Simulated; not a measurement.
Ni: computed property card

Ni:
```yaml
crystal:
  lattice:
    - [0.00000, 1.75927, 1.75927]
    - [1.75927, 0.00000, 1.75927]
    - [1.75927, 1.75927, 0.00000]
  atoms:
    - { symbol: Ni, position: [0.00000, 0.00000, 0.00000] }
```
The run is spin-polarised; directions of the spins, atom by atom: ↑.

Space group Fm-3m (No. 225), fcc (Cu type); conventional cell a = 3.519 Å, b = 3.519 Å, c = 3.519 Å, α = 90.00°, β = 90.00°, γ = 90.00°.

Method: PBE (plane waves, PAW). The cell and atoms are relaxed at this level. Other levels are named where they apply.

**Cell and energy**

| Item | Value |
|---|---|
| Volume per atom | 10.89 Å³ |
| Density | 8.95 g/cm³ |

**Electronic structure**

| Quantity | Result |
|---|---|
| Electronic character | metallic (no gap) |
| Density of states at the Fermi level | 1.7 states/eV per atom (mean over ±0.08 eV) |

**Magnetism**

| Property | Value |
|---|---|
| Magnetic order | ferromagnetic |
| Net moment | 0.64 μB per atom |

**Mechanics**

| Item | Value |
|---|---|
| Bulk modulus (Birch–Murnaghan fit) | 200 GPa |
| Pressure derivative B′ | 4.9 |
| Elastic constants (relaxed ions, GPa) | C11 = 277, C12 = 159, C44 = 132 |
| Mechanical stability | stable (all eigenvalues of C positive) |
| Hill bulk and shear moduli | 199 and 95.6 GPa |
| Young's modulus | 247 GPa |
| Poisson's ratio | 0.29 |
| Debye temperature from the elastic constants | 490 K |

Measured values beside these (the calculation is for a static lattice, so differences also hold thermal and zero-point effects unless the basis says static lattice):

```tsv
quantity	measured	PBE	basis and source
a (Å)	3.508	3.519	static lattice; 0 K; static lattice: zero-point anharmonic expansion removed; as given in Daniel Mejia-Rodriguez, S. B. Trickey, Physical review. B. (2018), arXiv:1807.09216
B₀ (GPa)	192	200	static lattice; 0 K; 0 K value with the zero-point phonon effect removed; as given in Daniel Mejia-Rodriguez, S. B. Trickey, Physical review. B. (2018), arXiv:1807.09216
C11 (GPa)	261	277	0 K or low temperature; 0 K; low-temperature values given for 0 K; zero-point effects included; as given in Changle Li, Song Lu, Levente Vitos, Scripta Materialia (2021), arXiv:2102.01972
C12 (GPa)	151	159	0 K or low temperature; 0 K; low-temperature values given for 0 K; zero-point effects included; as given in Changle Li, Song Lu, Levente Vitos, Scripta Materialia (2021), arXiv:2102.01972
C44 (GPa)	132	132	0 K or low temperature; 0 K; low-temperature values given for 0 K; zero-point effects included; as given in Changle Li, Song Lu, Levente Vitos, Scripta Materialia (2021), arXiv:2102.01972
```

Symmetry was held in the PBE relaxation. Magnetic state: ferromagnetic, chosen from 3 collinear starts compared on coarse meshes (ties went to the first, and starts can fall back to one state), not a proven ground state. Textbook magnetic order: ferromagnetic. As this level gives no gap, shear constants depend on the k-mesh and smearing (Fermi–Dirac, 0.1 eV here). On the denser mesh and wider smearing of the elastic run this cell carries a stress of 0.4 GPa.

Potentials: the later of the program's two PAW sets.
